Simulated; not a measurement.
TiCo (CsCl type, space group No. 221), PBE (plane waves, PAW), all energies at zero smearing, with the estimated change up to a 700 eV cutoff added, with one set of potentials and settings (totals compare only within such a set). Cell of 2 atoms (1 Ti, 1 Co): -7626.627 eV.

```json
[
 {"element": "Ti", "reference phase": "P6/mmm, 3 atoms in the cell", "E (eV/atom)": "-2499.6739"},
 {"element": "Co", "reference phase": "P6_3/mmc, 2 atoms in the cell, spin-polarised", "E (eV/atom)": "-5126.1559"}
]
```

Formation energy per atom, worked out: (-7626.627 − 1×(-2499.6739) − 1×(-5126.1559))/2 = -0.399 eV/atom (-38 kJ per mol of atoms), at 0 K, without zero-point energy or fitted corrections.

Measured, for comparison: ΔH_f (eV/atom) -0.43 [room temperature; 298 K; as given in Amanda Wang, Ryan Kingsbury, Matthew McDermott et al., Scientific Reports (2021), doi:10.1038/s41598-021-94550-5] against -0.40. The calculation is for a static lattice.

Space group Pm-3m (CsCl type). Symmetry was held in the PBE relaxation. The final state is ferromagnetic, chosen from 3 collinear starts compared on coarse meshes (ties went to the first, and starts can fall back to one state), not a proven ground state. The references are the lowest solids computed at this level, not always the standard phases.

Potentials: the later of the program's two PAW sets.
